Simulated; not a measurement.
Ba (bcc, W type): values from a third-order Birch-Murnaghan fit to a volume scan beside measured ones. Computed values: PBE (plane waves to 420 eV, PAW, scalar-relativistic). Ba was relaxed with its symmetry unable to fall. The relaxation of Ba began in Cmcm and ended in this group.

```tsv
quantity	reference	kind
Lattice constant a (Å)	4.995	measured, corrected to the static lattice
Bulk modulus B₀ (GPa)	9.34	measured, corrected to the static lattice
```

References as given in: Gábor I. Csonka, John P. Perdew, Adrienn Ruzsinszky et al., Physical Review B (2009), arXiv:0903.4037; H. Levämäki, M. P. J. Punkkinen, K. Kokko et al., Physical Review B (2014), arXiv:1402.3671.

Question: What does PBE give, and how far is that from the reference?

Answer: 
```tsv
quantity	PBE	difference
Lattice constant a (Å)	5.021	+0.5 %
Bulk modulus B₀ (GPa)	8.8	-5.9 %
```

PBE overestimates the lattice constant a by 0.5 %. For the bulk modulus B₀ it lies within 13.5 % of the reference.

(A scan under strain: stresses follow from slopes of the energy per volume, elastic moduli from its curvatures.)
